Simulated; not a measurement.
Antifluorite Mg₂Si, treated with r²SCAN+rVV10 (plane waves, PAW).

Settings: plane-wave cutoff 560 eV, 10×10×10 k mesh, Fermi–Dirac smearing 0.01 eV, scalar-relativistic PAW data made under PBE.

Properties against volume:

| V (Å³/atom) | P (GPa) | direct gap at Γ (eV) | smallest gap on the k mesh (eV) |
|---|---|---|---|
| 19.845 | 4.12 | 2.914 | 0.336 |
| 20.268 | 2.61 | 2.775 | 0.362 |
| 20.690 | 1.24 | 2.640 | 0.386 |
| 21.112 | 0.01 | 2.509 | 0.408 |
| 21.534 | -1.12 | 2.382 | 0.429 |
| 21.956 | -2.13 | 2.259 | 0.449 |
| 22.379 | -3.05 | 2.140 | 0.468 |

The fundamental gap (0.41 eV at the equilibrium volume, with added k points) lies elsewhere than Γ–Γ.

Measured, for comparison: band gap 0.77 eV (temperature not stated, no zero-point or thermal correction, indirect, Γ–X; as tabulated in Ryu et al. (2019), arXiv:1905.06140).

The program is a code for electronic structure.
